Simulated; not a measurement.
# AlH4+ (triplet): wave-function methods side by side at distance Al1–H5 = 2.032 Å, cc-pVDZ, part 2 of 2

Gaussian basis; cc-pVDZ, core rule «outside noble gas», up to 5 orbitals frozen. Earlier steps stand in the parts before.

## 9. CASSCF and MRCISD+Q, 4 electrons in 4 orbitals

in.yaml reads:

```yaml
crystal:
  periodic: [false, false, false]
  atoms:
    - {symbol: Al, position_ang: [-0.004563, 0.010129, 0.004480]}
    - {symbol: H, position_ang: [0.616617, 1.420558, 0.630397]}
    - {symbol: H, position_ang: [-0.629517, -1.397287, 0.633415]}
    - {symbol: H, position_ang: [-0.634458, 1.413650, -0.628218]}
    - {symbol: H, position_ang: [0.769516, -1.708070, -0.755531]}
basis:
  gaussian: {orbitals: cc-pVDZ}
total_charge: 1
magnetization: {spin_polarized: false, initial_magnetization: 2}
correlation: {method: fic_mrcisd_q, electrons: outside_noble_gas, active_space: {window: {electrons: 4, orbitals: 4}}}
```

Launch:

```
dft run in.yaml --threads 1 --pin off --events-out ev --progress --plain --max-ram 2393MiB
```

Output:

```text
Functional definition: HF
  name "HF"
  cite "Fock, Z. Phys. 61, 126 (1930) doi:10.1007/BF01340294"
  parent pbe
  exchange = exact_x
  correlation = 0
351 factors; integrals over basis functions are off by at most 1.3e-3 eV
mean field evaluation 1: about -6632.0837 eV, gradient 7.4e0 eV
mean field evaluation 2: about -6632.0855 eV, gradient 7.4e0 eV
mean field evaluation 4: about -6632.7092 eV, gradient 1.2e0 eV
mean field evaluation 8: about -6632.7737 eV, gradient 5.3e-4 eV
mean field evaluation 16: about -6630.6709 eV, gradient 1.0e1 eV
mean field -6632.77370296 eV, -243.7499377285 hartree, gradient 1.3e-6 eV, S^2 2.000000; 2 other end points of the search recorded, 0 dependent functions left out
reference -6632.77370296 eV, -243.7499377285 hartree; 9, 7 occupied and 29, 31 virtual orbitals, 351 factors
state -6633.30910490 eV, -243.7696133868 hartree
contracted CI cycle   1: correlation 0.00000000 eV, 0.0000000000 hartree, residual 9.90e0 eV
contracted CI cycle   2: correlation -1.92139757 eV, -0.0706100581 hartree, residual 2.21e0 eV
contracted CI cycle   3: correlation -2.04542702 eV, -0.0751680564 hartree, residual 8.91e-1 eV
contracted CI cycle   4: correlation -2.06814946 eV, -0.0760030909 hartree, residual 3.76e-1 eV
contracted CI cycle   5: correlation -2.07259003 eV, -0.0761662786 hartree, residual 1.62e-1 eV
contracted CI cycle   6: correlation -2.07332884 eV, -0.0761934295 hartree, residual 7.02e-2 eV
contracted CI cycle   7: correlation -2.07344364 eV, -0.0761976482 hartree, residual 2.88e-2 eV
contracted CI cycle   8: correlation -2.07346274 eV, -0.0761983503 hartree, residual 1.14e-2 eV
contracted CI cycle   9: correlation -2.07346569 eV, -0.0761984586 hartree, residual 4.05e-3 eV
contracted CI cycle  10: correlation -2.07346606 eV, -0.0761984723 hartree, residual 1.60e-3 eV
contracted CI cycle  11: correlation -2.07346611 eV, -0.0761984742 hartree, residual 5.85e-4 eV
state -6633.30910490 eV, -243.7696133868 hartree; corrected -6635.53132799 eV, -243.8512785789 hartree
state -6633.28074536 eV, -243.7685711928 hartree
contracted CI cycle   1: correlation 0.00000000 eV, 0.0000000000 hartree, residual 1.01e1 eV
contracted CI cycle   2: correlation -2.00707562 eV, -0.0737586687 hartree, residual 2.10e0 eV
contracted CI cycle   3: correlation -2.10644691 eV, -0.0774104963 hartree, residual 6.16e-1 eV
contracted CI cycle   4: correlation -2.11629445 eV, -0.0777723867 hartree, residual 2.22e-1 eV
contracted CI cycle   5: correlation -2.11748394 eV, -0.0778160997 hartree, residual 8.00e-2 eV
contracted CI cycle   6: correlation -2.11764773 eV, -0.0778221187 hartree, residual 3.23e-2 eV
contracted CI cycle   7: correlation -2.11767122 eV, -0.0778229821 hartree, residual 1.04e-2 eV
contracted CI cycle   8: correlation -2.11767401 eV, -0.0778230844 hartree, residual 4.46e-3 eV
contracted CI cycle   9: correlation -2.11767453 eV, -0.0778231034 hartree, residual 1.82e-3 eV
contracted CI cycle  10: correlation -2.11767462 eV, -0.0778231068 hartree, residual 6.98e-4 eV
state -6633.28074536 eV, -243.7685711928 hartree; corrected -6635.53108159 eV, -243.8512695239 hartree
state -6633.30910490 eV, -243.7696133868 hartree; corrected -6635.53132799 eV, -243.8512785789 hartree
2 active orbitals were swapped for others, from the solution at -6633.28074260 eV, -243.7685710914 hartree to that at -6633.30910426 eV, -243.7696133632 hartree; typed "places" are swapped only where nearly empty or full, and so, without "given_window_search", are "orbital_numbers", "shells" and a window whose orbitals a file names under [Active]
Total energy: -6635.53132799 eV, -243.8512785789 hartree
```

It took 1.1 s on 1 thread of Arm Neoverse V1, shared host.

From the report: 18 determinants; active occupations 1.97, 1.00, 1.00, 0.03.

## 10. CASSCF and NEVPT2, 4 electrons in 4 orbitals

Changes to in.yaml since step 9:

```diff
@@ -12,2 +12,2 @@
 magnetization: {spin_polarized: false, initial_magnetization: 2}
-correlation: {method: fic_mrcisd_q, electrons: outside_noble_gas, active_space: {window: {electrons: 4, orbitals: 4}}}
+correlation: {method: sc_nevpt2, electrons: outside_noble_gas, active_space: {window: {electrons: 4, orbitals: 4}}}
```

Launched as before.

Output:

```text
Functional definition: HF
  name "HF"
  cite "Fock, Z. Phys. 61, 126 (1930) doi:10.1007/BF01340294"
  parent pbe
  exchange = exact_x
  correlation = 0
351 factors; integrals over basis functions are off by at most 1.3e-3 eV
mean field evaluation 1: about -6632.0837 eV, gradient 7.4e0 eV
mean field evaluation 2: about -6632.0855 eV, gradient 7.4e0 eV
mean field evaluation 4: about -6632.7092 eV, gradient 1.2e0 eV
mean field evaluation 8: about -6632.7737 eV, gradient 5.3e-4 eV
mean field evaluation 16: about -6630.6709 eV, gradient 1.0e1 eV
mean field -6632.77370296 eV, -243.7499377285 hartree, gradient 1.3e-6 eV, S^2 2.000000; 2 other end points of the search recorded, 0 dependent functions left out
reference -6632.77370296 eV, -243.7499377285 hartree; 9, 7 occupied and 29, 31 virtual orbitals, 351 factors
state -6633.30910490 eV, -243.7696133868 hartree
state -6633.30910490 eV, -243.7696133868 hartree; corrected -6634.78408106 eV, -243.8238177609 hartree
state -6633.28074536 eV, -243.7685711928 hartree
state -6633.28074536 eV, -243.7685711928 hartree; corrected -6634.87782844 eV, -243.8272629134 hartree
state -6633.28074536 eV, -243.7685711928 hartree; corrected -6634.87782844 eV, -243.8272629134 hartree
WARN: the results are in doubt because another end's mean lies 0.028 eV lower, and its corrected mean 0.094 eV higher
Total energy: -6634.87782844 eV, -243.8272629134 hartree
In doubt: another end's mean lies 0.028 eV lower, and its corrected mean 0.094 eV higher
```

Wall time 0.78 s (1 thread of Arm Neoverse V1, shared host).

From the report: 18 determinants; active occupations 1.96, 1.00, 1.00, 0.03. The program marks this result as in doubt; its last lines say why.

## 11. CASSCF and MRCISD+Q, 6 electrons in 8 orbitals

Changes to in.yaml since step 10:

```diff
@@ -12,2 +12,2 @@
 magnetization: {spin_polarized: false, initial_magnetization: 2}
-correlation: {method: sc_nevpt2, electrons: outside_noble_gas, active_space: {window: {electrons: 4, orbitals: 4}}}
+correlation: {method: fic_mrcisd_q, electrons: outside_noble_gas, active_space: {window: {electrons: 6, orbitals: 8}, shells: [{species: Al, l: s, shell: 3}, {species: Al, l: p, shell: 3}, {species: H, l: s, shell: 1}]}}
```

Launched as before.

Output:

```text
Functional definition: HF
  name "HF"
  cite "Fock, Z. Phys. 61, 126 (1930) doi:10.1007/BF01340294"
  parent pbe
  exchange = exact_x
  correlation = 0
720 factors; integrals over basis functions are off by at most 2.3e-7 eV
mean field evaluation 1: about -6632.0835 eV, gradient 7.4e0 eV
mean field evaluation 2: about -6632.0855 eV, gradient 7.4e0 eV
mean field evaluation 4: about -6632.7092 eV, gradient 1.2e0 eV
mean field evaluation 8: about -6632.7738 eV, gradient 5.3e-4 eV
mean field evaluation 16: about -6630.6867 eV, gradient 9.7e0 eV
mean field -6632.77375451 eV, -243.7499396226 hartree, gradient 1.2e-6 eV, S^2 2.000000; 2 other end points of the search recorded, 0 dependent functions left out
reference -6632.77375451 eV, -243.7499396226 hartree; 9, 7 occupied and 29, 31 virtual orbitals, 720 factors
state -6634.32165172 eV, -243.8068237959 hartree
contracted CI cycle   1: correlation 0.00000000 eV, 0.0000000000 hartree, residual 7.93e0 eV
contracted CI cycle   2: correlation -1.10970515 eV, -0.0407809120 hartree, residual 1.64e0 eV
contracted CI cycle   3: correlation -1.16001020 eV, -0.0426295886 hartree, residual 4.11e-1 eV
contracted CI cycle   4: correlation -1.16269133 eV, -0.0427281183 hartree, residual 8.74e-2 eV
contracted CI cycle   5: correlation -1.16281094 eV, -0.0427325140 hartree, residual 2.06e-2 eV
contracted CI cycle   6: correlation -1.16281824 eV, -0.0427327820 hartree, residual 4.71e-3 eV
contracted CI cycle   7: correlation -1.16281860 eV, -0.0427327955 hartree, residual 1.13e-3 eV
state -6634.32165172 eV, -243.8068237959 hartree; corrected -6635.51553158 eV, -243.8506980714 hartree
Total energy: -6635.51553158 eV, -243.8506980714 hartree
Checks for a lower state left out: starts, orbital_swaps
```

Run time: 3.5 s. Hardware: 1 thread of Arm Neoverse V1, shared host.

From the report: 1,560 determinants; active occupations 1.96, 1.94, 1.00, 1.00, 0.05, 0.02, 0.01, 0.01.

## 12. CASSCF and NEVPT2, 6 electrons in 8 orbitals

Changes to in.yaml since step 11:

```diff
@@ -12,2 +12,2 @@
 magnetization: {spin_polarized: false, initial_magnetization: 2}
-correlation: {method: fic_mrcisd_q, electrons: outside_noble_gas, active_space: {window: {electrons: 6, orbitals: 8}, shells: [{species: Al, l: s, shell: 3}, {species: Al, l: p, shell: 3}, {species: H, l: s, shell: 1}]}}
+correlation: {method: sc_nevpt2, electrons: outside_noble_gas, active_space: {window: {electrons: 6, orbitals: 8}, shells: [{species: Al, l: s, shell: 3}, {species: Al, l: p, shell: 3}, {species: H, l: s, shell: 1}]}}
```

Same command.

Output:

```text
Functional definition: HF
  name "HF"
  cite "Fock, Z. Phys. 61, 126 (1930) doi:10.1007/BF01340294"
  parent pbe
  exchange = exact_x
  correlation = 0
720 factors; integrals over basis functions are off by at most 2.3e-7 eV
mean field evaluation 1: about -6632.0835 eV, gradient 7.4e0 eV
mean field evaluation 2: about -6632.0855 eV, gradient 7.4e0 eV
mean field evaluation 4: about -6632.7092 eV, gradient 1.2e0 eV
mean field evaluation 8: about -6632.7738 eV, gradient 5.3e-4 eV
mean field evaluation 16: about -6630.6867 eV, gradient 9.7e0 eV
mean field -6632.77375451 eV, -243.7499396226 hartree, gradient 1.2e-6 eV, S^2 2.000000; 2 other end points of the search recorded, 0 dependent functions left out
reference -6632.77375451 eV, -243.7499396226 hartree; 9, 7 occupied and 29, 31 virtual orbitals, 720 factors
state -6634.32165172 eV, -243.8068237959 hartree
state -6634.32165172 eV, -243.8068237959 hartree; corrected -6635.14493390 eV, -243.8370788581 hartree
Total energy: -6635.14493390 eV, -243.8370788581 hartree
Checks for a lower state left out: starts, orbital_swaps
```

It took 2.7 s on 1 thread of Arm Neoverse V1, shared host.

From the report: 1,560 determinants; active occupations 1.96, 1.94, 1.00, 1.00, 0.05, 0.02, 0.01, 0.01.

## 13. Full CI

Changes to in.yaml since step 12:

```diff
@@ -12,2 +12,2 @@
 magnetization: {spin_polarized: false, initial_magnetization: 2}
-correlation: {method: sc_nevpt2, electrons: outside_noble_gas, active_space: {window: {electrons: 6, orbitals: 8}, shells: [{species: Al, l: s, shell: 3}, {species: Al, l: p, shell: 3}, {species: H, l: s, shell: 1}]}}
+correlation: {method: fci, electrons: outside_noble_gas}
```

The command is unchanged.

Output:

```text
Functional definition: HF
  name "HF"
  cite "Fock, Z. Phys. 61, 126 (1930) doi:10.1007/BF01340294"
  parent pbe
  exchange = exact_x
  correlation = 0
720 factors; integrals over basis functions are off by at most 2.3e-7 eV
mean field evaluation 1: about -6632.0835 eV, gradient 7.4e0 eV
mean field evaluation 2: about -6632.0855 eV, gradient 7.4e0 eV
mean field evaluation 4: about -6632.7092 eV, gradient 1.2e0 eV
mean field evaluation 8: about -6632.7738 eV, gradient 5.3e-4 eV
mean field evaluation 16: about -6630.6867 eV, gradient 9.7e0 eV
mean field -6632.77375451 eV, -243.7499396226 hartree, gradient 1.2e-6 eV, S^2 2.000000; 2 other end points of the search recorded, 0 dependent functions left out
5 core orbitals not correlated: weight in the atoms' cores, before any rotation towards them, 1.000 or more for the frozen orbitals, at most 0.000 for the correlated occupied ones
reference -6632.77375451 eV, -243.7499396226 hartree; 4, 2 occupied and 29, 31 virtual orbitals, 720 factors
state -6635.52893132 eV, -243.8511905031 hartree
Total energy: -6635.52893132 eV, -243.8511905031 hartree
```

It took 1.8 min on 1 thread of Arm Neoverse V1, shared host; peak memory 1.4 GiB.

From the report: 14,883,000 determinants, symmetry A''.

## 14. How many determinants matter

Natural occupations of the FCI state about the gap (report; correlated orbitals 1 to 10): 1.948, 1.924, 0.996, 0.995, 0.045, 0.017, 0.017, 0.017, 0.007, 0.006. The count of effectively unpaired electrons, Σ n²(2 − n)², is 2.04; a single determinant of this spin has 2.

## 15. Misses and costs

The yardstick is full CI for this spin, exact in this basis with these frozen cores. Rows without a time come out of other runs: HF, MP2 and CCSD of CCSD(T), CCSDT of CCSDT(Q), CASSCF and MRCISD of the multireference runs.

Differences are taken before rounding.

```tsv
method	energy from the lowest RHF (kcal/mol)	from FCI (kcal/mol)	time
RHF	0.00	+63.54	
UHF	-6.76	+56.78	
RMP2	-45.44	+18.10	
UMP2	-45.65	+17.89	
CISD	-60.08	+3.46	0.63 s
RCCSD	-61.82	+1.71	
UCCSD	-61.98	+1.55	
RCCSD(T)	-62.98	+0.56	0.75 s
UCCSD(T)	-62.99	+0.55	0.69 s
BCCD(T)	-63.00	+0.54	0.93 s
RCCSDT	-63.50	+0.04	
UCCSDT	-63.50	+0.03	
RCCSDT(Q)	-63.53	+0.01	6.5 s
UCCSDT(Q)	-63.53	+0.01	6 s
CASSCF pair	-12.35	+51.19	
MRCISD pair	-60.16	+3.38	
MRCISD+Q pair	-63.59	-0.06	1.1 s
CASSCF valence	-35.70	+27.84	
NEVPT2 valence	-54.68	+8.86	2.7 s
MRCISD valence	-62.51	+1.03	
MRCISD+Q valence	-63.23	+0.31	3.5 s
FCI	-63.54	0	1.8 min
```

Among the levels timed on like hardware and quicker than the yardstick, those that no quicker one beats, quickest first: CISD (0.63 s, +3.46 kcal/mol); UCCSD(T) (0.69 s, +0.55 kcal/mol); BCCD(T) (0.93 s, +0.54 kcal/mol); MRCISD+Q pair (1.1 s, -0.06 kcal/mol); UCCSDT(Q) (6 s, +0.01 kcal/mol).

Not comparable, so not listed: CASSCF and NEVPT2, 4 electrons in 4 orbitals (they don't share determinant, frozen orbitals or solution with the rows shown, or repeat one).

## 16. Outcome

What follows sums up all 2 parts.

| quantity | value |
| --- | --- |
| FCI below the RHF energy | -2.7552 eV |
| RMP2 from FCI | +18.10 kcal/mol |
| UMP2 from FCI | +17.89 kcal/mol |
| RCCSD from FCI | +1.71 kcal/mol |
| RCCSD(T) from FCI | +0.56 kcal/mol |
| UCCSD(T) from FCI | +0.55 kcal/mol |
| RCCSDT(Q) from FCI | +0.01 kcal/mol |
| UCCSDT(Q) from FCI | +0.01 kcal/mol |
| MRCISD+Q pair from FCI | -0.06 kcal/mol |
| NEVPT2 valence from FCI | +8.86 kcal/mol |
| MRCISD+Q valence from FCI | +0.31 kcal/mol |
| levels within 1 kcal/mol (43 meV) | RCCSD(T), UCCSD(T), BCCD(T), RCCSDT, UCCSDT, RCCSDT(Q), UCCSDT(Q), MRCISD+Q pair, MRCISD+Q valence |
| T1 diagnostic | 0.045 |
| effectively unpaired electrons | 2.04 |

RCCSD(T) lands +0.56 kcal/mol from the yardstick (0.9 % of the correlation energy). MRCISD+Q pair falls below full CI: the +Q correction isn't variational, and the cores differ from full CI's. The occupations are near whole numbers, but T1 = 0.045 shows that the orbitals relax strongly. Of the multireference levels listed MRCISD+Q pair comes nearest in total energy (-0.06 kcal/mol), which doesn't show that its space is the better one. These misses are within one basis, not against nature; the frozen cores of restricted and unrestricted runs differ, which can shift their rows.

For cost: UCCSDT(Q) gets within 0.01 kcal/mol in 6 s, where FCI took 1.8 min; the quickest level in the cost chart, CISD, takes 0.63 s and misses by 3.46 kcal/mol.
